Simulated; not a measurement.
Question: Nb3Sn (A15 (Cr3Si type), space group No. 223) is relaxed with r²SCAN (plane waves, PAW). What lattice parameters of the conventional cell result?

Answer: a = 5.304 Å.

Measured, for comparison: a (Å) 5.289 [temperature not stated; as given in arXiv:2406.00817] against 5.304. The calculation is for a static lattice.

Space group Pm-3n (A15 (Cr3Si type)). The r²SCAN relaxation kept the symmetry of its start. The run is not spin-polarised. Scalar-relativistic: spin–orbit coupling is off unless named, which matters more the heavier the elements.

Potentials: the later of the program's two PAW sets.
